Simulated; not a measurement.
# HO+ (singlet): wave-function methods side by side at distance O1–H2 = 1.427 Å, cc-pVTZ

Aim: climb from Hartree-Fock through coupled cluster and multireference methods for HO+ (singlet) at one geometry and basis, and see what each rung misses.

Computed with an electronic-structure code, Gaussian basis. Level: cc-pVTZ, core rule «outside noble gas», up to 1 orbitals frozen.

To be run: UHF; CCSD(T) on RHF; CCSD(T) on UHF; BCCD(T) on RHF; CISD; CCSDT(Q) on RHF; CCSDT(Q) on UHF; CASSCF and MRCISD+Q, 2 electrons in 2 orbitals; CASSCF and NEVPT2, 2 electrons in 2 orbitals; CASSCF and MRCISD+Q, 6 electrons in 5 orbitals; CASSCF and NEVPT4(SD), 6 electrons in 5 orbitals; CASSCF and NEVPT2, 6 electrons in 5 orbitals.

14 further runs of the same task are left out: 1 for a mislabelled method, 3 for a known fault of the program, 8 that didn't finish, 2 set aside as unsound or not needed.

### Step 1. The system

The geometry derives from a PBE0/def2-TZVP stationary point (not a proven minimum). One bond is set to the value named and the two fragments are kept rigid.

2 atoms, charge 1, spin multiplicity 1.

Atoms are counted from 1 here; the program's logs count them from 0.

No contacts short enough for the rule that draws bonds.

Coordinates:

```
O     0.00000    0.00000    0.00000
H     0.00000    0.00000    1.42700
```

In the tables R marks a restricted determinant and U an unrestricted one; 'pair' is the active space of 2 electrons in 2 orbitals; 'valence' is the active space of 6 electrons in 5 orbitals; energies count from the table's Hartree-Fock row.

### Step 2. UHF

The input, in.yaml:

```yaml
crystal:
  periodic: [false, false, false]
  atoms:
    - {symbol: O, position_ang: [0.000000, 0.000000, 0.000000]}
    - {symbol: H, position_ang: [0.000000, 0.000000, 1.427000]}
basis:
  gaussian: {orbitals: cc-pVTZ}
total_charge: 1
magnetization: {spin_polarized: true, initial_magnetization: 0}
hamiltonian: {xc: hf}
output: {orbitals: {seedname: orbitals}}
```

The run is started by

```sh
> dft run in.yaml --threads 1 --pin off --events-out ev --progress --plain --max-ram 2393MiB
```

The program printed:

```text
Functional definition: HF
  name "HF"
  cite "Fock, Z. Phys. 61, 126 (1930) doi:10.1007/BF01340294"
  parent pbe
  exchange = exact_x
  correlation = 0
276 factors; their error is unknown
mean field evaluation 1: about -2034.5268 eV, gradient 1.8e1 eV
mean field evaluation 2: about -2035.5259 eV, gradient 7.2e0 eV
mean field evaluation 4: about -2035.6741 eV, gradient 2.2e-1 eV
mean field evaluation 8: about -2035.6812 eV, gradient 3.6e-5 eV
mean field evaluation 16: about -2035.8943 eV, gradient 1.6e0 eV
mean field evaluation 32: about -2035.6746 eV, gradient 2.6e-3 eV
mean field -2038.30591118 eV, -74.9063606224 hartree, gradient 1.6e-5 eV, S^2 1.008078; 3 other end points of the search recorded, 0 dependent functions left out
reference -2038.30591118 eV, -74.9063606224 hartree; 4, 4 occupied and 40, 40 virtual orbitals, 276 factors
Total energy: -2038.30591118 eV, -74.9063606224 hartree
```

It took 0.33 s on 1 thread of Intel Xeon at 2.50GHz, shared host.

From the report: ⟨S²⟩ of the determinant 1.008 (pure singlet: 0.00). The determinant is far from a pure spin state, so its energy mixes those of several spin states (harmless only where they are near-degenerate, as at dissociation).

The unrestricted solution breaks the spin symmetry, so the restricted determinant is unstable here.

### Step 3. CCSD(T) on RHF

The input, in.yaml:

```yaml
crystal:
  periodic: [false, false, false]
  atoms:
    - {symbol: O, position_ang: [0.000000, 0.000000, 0.000000]}
    - {symbol: H, position_ang: [0.000000, 0.000000, 1.427000]}
basis:
  gaussian: {orbitals: cc-pVTZ}
total_charge: 1
magnetization: {spin_polarized: false}
correlation: {method: ccsd_t, electrons: outside_noble_gas}
output: {forces: true}
```

Launched as before.

The program printed, cut to the lines that bear on the results:

```text
Functional definition: HF
  name "HF"
  cite "Fock, Z. Phys. 61, 126 (1930) doi:10.1007/BF01340294"
  parent pbe
[...]
259 factors; integrals over basis functions are off by at most 1.0e-3 eV
[...]
mean field -2035.68121239 eV, -74.8099047210 hartree, gradient 2.5e-6 eV, S^2 0.000000; 2 other end points of the search recorded, 0 dependent functions left out; unrestricted orbitals would lower it
unrestricted determinant -2038.30591315 eV, -74.9063606949 hartree, S^2 1.0081
1 core orbitals not correlated: weight in the atoms' cores, before any rotation towards them, 1.000 or more for the frozen orbitals, at most 0.000 for the correlated occupied ones
reference -2035.68121239 eV, -74.8099047210 hartree; 3, 3 occupied and 40, 40 virtual orbitals, 259 factors
second order -4.74749917 eV of doubles, -0.00000000 eV of singles
cycle   1  -5.17956548 eV  change   -4.3e-1 eV  update   5.5e-2
[...]
cycle  14  -5.65814416 eV  change    6.4e-6 eV  update   1.4e-6
perturbative correction -0.31317263 eV, -0.0115088817 hartree
[...]
Total energy: -2041.65252918 eV, -75.0293465654 hartree
Atom 0 at     0.000000     0.000000     0.000000 Å, force     0.000000     0.000000     4.189732 eV/Å
Atom 1 at     0.000000     0.000000     1.427000 Å, force     0.000000    -0.000000    -4.189732 eV/Å
Dipole moment:    -0.000000    -0.000000     0.643774 e Å
```

Wall time 1.8 s (1 thread of Intel Xeon at 2.50GHz, shared host).

From the report: correlation -5.9713 eV; T1 0.015; largest double amplitude 0.33.

### Step 4. CCSD(T) on UHF

Edit in.yaml of step 3 so:

```diff
@@ -8,3 +8,3 @@
 total_charge: 1
-magnetization: {spin_polarized: false}
+magnetization: {spin_polarized: true, initial_magnetization: 0}
 correlation: {method: ccsd_t, electrons: outside_noble_gas}
```

Launched as before.

The program printed, cut to the lines that bear on the results:

```text
Functional definition: HF
  name "HF"
  cite "Fock, Z. Phys. 61, 126 (1930) doi:10.1007/BF01340294"
  parent pbe
[...]
259 factors; integrals over basis functions are off by at most 1.0e-3 eV
[...]
mean field -2038.30591315 eV, -74.9063606949 hartree, gradient 1.7e-6 eV, S^2 1.008078; 8 other end points of the search recorded, 0 dependent functions left out
determinant -2038.30591315 eV, -74.9063606949 hartree, with singles and doubles -2043.35175063 eV, -75.0917918019 hartree
determinant -2036.11114744 eV, -74.8257045428 hartree, with singles and doubles -2040.73258403 eV, -74.9955392048 hartree
determinant -2035.68121239 eV, -74.8099047210 hartree, with singles and doubles -2041.34605259 eV, -75.0180837586 hartree
1 core orbitals not correlated: weight in the atoms' cores, before any rotation towards them, 1.000 or more for the frozen orbitals, at most 0.000 for the correlated occupied ones
reference -2038.30591315 eV, -74.9063606949 hartree; 3, 3 occupied and 40, 40 virtual orbitals, 259 factors
second order -4.12867782 eV of doubles, -0.00000000 eV of singles
cycle   1  -4.99635693 eV  change   -5.1e-1 eV  update   2.1e-2
[...]
cycle  14  -5.06638300 eV  change   -3.2e-7 eV  update   5.0e-7
perturbative correction -0.39944493 eV, -0.0146793304 hartree
WARN: the results are in doubt because among natural orbitals full CI differs from the method by +1.847 eV
[...]
Total energy: -2043.77174108 eV, -75.1072261663 hartree
Atom 0 at     0.000000     0.000000     0.000000 Å, force    -0.000000     0.000000     4.006585 eV/Å
Atom 1 at     0.000000     0.000000     1.427000 Å, force    -0.000000     0.000000    -4.006585 eV/Å
Dipole moment:    -0.000000     0.000000     0.610094 e Å
In doubt: among natural orbitals full CI differs from the method by +1.847 eV
```

Wall time 7.5 s (1 thread of Intel Xeon at 2.50GHz, shared host).

From the report: ⟨S²⟩ of the determinant 1.008 (pure singlet: 0.00); correlation -5.4658 eV; T1 0.016; largest double amplitude 0.33. The determinant is far from a pure spin state, so its energy mixes those of several spin states (harmless only where they are near-degenerate, as at dissociation). Mind the lines of doubt at the end of the log.

### Step 5. BCCD(T) on RHF

The input, in.yaml:

```yaml
crystal:
  periodic: [false, false, false]
  atoms:
    - {symbol: O, position_ang: [0.000000, 0.000000, 0.000000]}
    - {symbol: H, position_ang: [0.000000, 0.000000, 1.427000]}
basis:
  gaussian: {orbitals: cc-pVTZ}
total_charge: 1
magnetization: {spin_polarized: false}
correlation: {method: bccd_t, electrons: outside_noble_gas}
```

The command is unchanged.

The program printed, cut to the lines that bear on the results:

```text
Functional definition: HF
  name "HF"
  cite "Fock, Z. Phys. 61, 126 (1930) doi:10.1007/BF01340294"
  parent pbe
[...]
259 factors; integrals over basis functions are off by at most 1.0e-3 eV
[...]
mean field -2035.68121239 eV, -74.8099047210 hartree, gradient 2.5e-6 eV, S^2 0.000000; 2 other end points of the search recorded, 0 dependent functions left out; unrestricted orbitals would lower it
unrestricted determinant -2038.30591315 eV, -74.9063606949 hartree, S^2 1.0081
1 core orbitals not correlated: weight in the atoms' cores, before any rotation towards them, 1.000 or more for the frozen orbitals, at most 0.000 for the correlated occupied ones
reference -2035.68121239 eV, -74.8099047210 hartree; 3, 3 occupied and 40, 40 virtual orbitals, 259 factors
second order -4.74749917 eV of doubles, -0.00000000 eV of singles
cycle   1  -5.18681964 eV  change   -4.4e-1 eV  update   5.5e-2
[...]
cycle  15  -5.65529070 eV  change    5.8e-7 eV  update   5.9e-7
perturbative correction -0.31618259 eV, -0.0116194959 hartree
Total energy: -2041.65268568 eV, -75.0293523169 hartree
```

It took 2.1 s on 1 thread of Intel Xeon at 2.50GHz, shared host.

From the report: correlation -5.9715 eV; largest double amplitude 0.34.

### Step 6. CISD

Edit in.yaml of step 5 so:

```diff
@@ -8,3 +8,2 @@
 total_charge: 1
-magnetization: {spin_polarized: false}
-correlation: {method: bccd_t, electrons: outside_noble_gas}
+correlation: {active_space: {ras: {orbitals: [3, 0, 40], electrons: 6, max_holes: 2, max_particles: 2}, fixed_orbitals: true}}
```

Launched as before.

The program printed:

```text
Functional definition: HF
  name "HF"
  cite "Fock, Z. Phys. 61, 126 (1930) doi:10.1007/BF01340294"
  parent pbe
  exchange = exact_x
  correlation = 0
259 factors; integrals over basis functions are off by at most 1.0e-3 eV
mean field evaluation 1: about -2034.5335 eV, gradient 2.5e1 eV
mean field evaluation 2: about -2034.5340 eV, gradient 2.5e1 eV
mean field evaluation 4: about -2035.6755 eV, gradient 1.1e0 eV
mean field evaluation 8: about -2035.6812 eV, gradient 1.4e-5 eV
mean field evaluation 16: about -2035.6812 eV, gradient 3.1e-6 eV
mean field -2035.68121239 eV, -74.8099047210 hartree, gradient 2.5e-6 eV, S^2 0.000000; 2 other end points of the search recorded, 0 dependent functions left out
reference -2035.68121239 eV, -74.8099047210 hartree; 4, 4 occupied and 40, 40 virtual orbitals, 259 factors
state -2041.04720362 eV, -75.0071012617 hartree
Total energy: -2041.04720362 eV, -75.0071012617 hartree
```

It took 1.7 s on 1 thread of Intel Xeon at 2.50GHz, shared host.

From the report: 5,279 determinants.

### Step 7. CCSDT(Q) on RHF

Edit in.yaml of step 6 so:

```diff
@@ -8,2 +8,3 @@
 total_charge: 1
-correlation: {active_space: {ras: {orbitals: [3, 0, 40], electrons: 6, max_holes: 2, max_particles: 2}, fixed_orbitals: true}}
+magnetization: {spin_polarized: false}
+correlation: {method: ccsdt_q, electrons: outside_noble_gas}
```

Launched as before.

The program printed, cut to the lines that bear on the results:

```text
Functional definition: HF
  name "HF"
  cite "Fock, Z. Phys. 61, 126 (1930) doi:10.1007/BF01340294"
  parent pbe
[...]
492 factors; integrals over basis functions are off by at most 1.7e-7 eV
[...]
mean field -2035.68121277 eV, -74.8099047350 hartree, gradient 2.4e-6 eV, S^2 0.000000; 2 other end points of the search recorded, 0 dependent functions left out; unrestricted orbitals would lower it
[...]
unrestricted determinant -2038.30591452 eV, -74.9063607454 hartree, S^2 1.0081
1 core orbitals not correlated: weight in the atoms' cores, before any rotation towards them, 1.000 or more for the frozen orbitals, at most 0.000 for the correlated occupied ones
reference -2035.68121277 eV, -74.8099047350 hartree; 3, 3 occupied and 40, 40 virtual orbitals, 492 factors
second order -4.74752219 eV of doubles, -0.00000000 eV of singles
cycle   1  -5.17957511 eV  change   -4.3e-1 eV  update   6.1e-2
[...]
cycle  23  -6.25655721 eV  change    5.2e-7 eV  update   2.2e-7
perturbative correction -0.03690821 eV, -0.0013563518 hartree
WARN: these amplitudes may be one of several solutions (largest doubles amplitude 0.94, level shift 0.00 eV)
Total energy: -2041.97467819 eV, -75.0411853233 hartree
```

It took 11 s on 1 thread of Intel Xeon at 2.50GHz, shared host.

From the report: correlation -6.2935 eV; T1 0.017; largest double amplitude 0.94. The report flags that the cluster equations may have other roots.

### Step 8. CCSDT(Q) on UHF

Edit in.yaml of step 7 so:

```diff
@@ -8,3 +8,3 @@
 total_charge: 1
-magnetization: {spin_polarized: false}
+magnetization: {spin_polarized: true, initial_magnetization: 0}
 correlation: {method: ccsdt_q, electrons: outside_noble_gas}
```

The command is unchanged.

The program printed, cut to the lines that bear on the results:

```text
Functional definition: HF
  name "HF"
  cite "Fock, Z. Phys. 61, 126 (1930) doi:10.1007/BF01340294"
  parent pbe
[...]
492 factors; integrals over basis functions are off by at most 1.7e-7 eV
[...]
mean field -2038.30591452 eV, -74.9063607454 hartree, gradient 1.8e-6 eV, S^2 1.008078; 9 other end points of the search recorded, 0 dependent functions left out
determinant -2038.30591452 eV, -74.9063607454 hartree, with singles and doubles -2043.35176358 eV, -75.0917922779 hartree
determinant -2036.11114972 eV, -74.8257046264 hartree, with singles and doubles -2040.73259485 eV, -74.9955396024 hartree
determinant -2035.68121277 eV, -74.8099047350 hartree, with singles and doubles -2041.34607599 eV, -75.0180846187 hartree
1 core orbitals not correlated: weight in the atoms' cores, before any rotation towards them, 1.000 or more for the frozen orbitals, at most 0.000 for the correlated occupied ones
reference -2038.30591452 eV, -74.9063607454 hartree; 3, 3 occupied and 40, 40 virtual orbitals, 492 factors
second order -4.12869049 eV of doubles, -0.00000000 eV of singles
cycle   1  -4.51873265 eV  change   -3.9e-1 eV  update   5.5e-2
[...]
cycle  26  -5.92142817 eV  change    6.3e-9 eV  update   7.3e-8
perturbative correction -0.05454919 eV, -0.0020046458 hartree
WARN: in the space of 9 natural orbitals, full CI finds another state of this spin 0.548 eV below this run's state, or below the method's energy where it doesn't find this run's state
WARN: the results are in doubt because among natural orbitals full CI differs from the method by +2.852 eV
Total energy: -2044.28189189 eV, -75.1259738627 hartree
In doubt: among natural orbitals full CI differs from the method by +2.852 eV
```

Run time: 42 s. Hardware: 1 thread of Intel Xeon at 2.50GHz, shared host; peak memory 0.26 GiB.

From the report: ⟨S²⟩ of the determinant 1.008 (pure singlet: 0.00); correlation -5.9760 eV; T1 0.019; largest double amplitude 0.91. The determinant is far from a pure spin state, so its energy mixes those of several spin states (harmless only where they are near-degenerate, as at dissociation). Mind the lines of doubt at the end of the log.

(Part 1 of 2 ends here.)
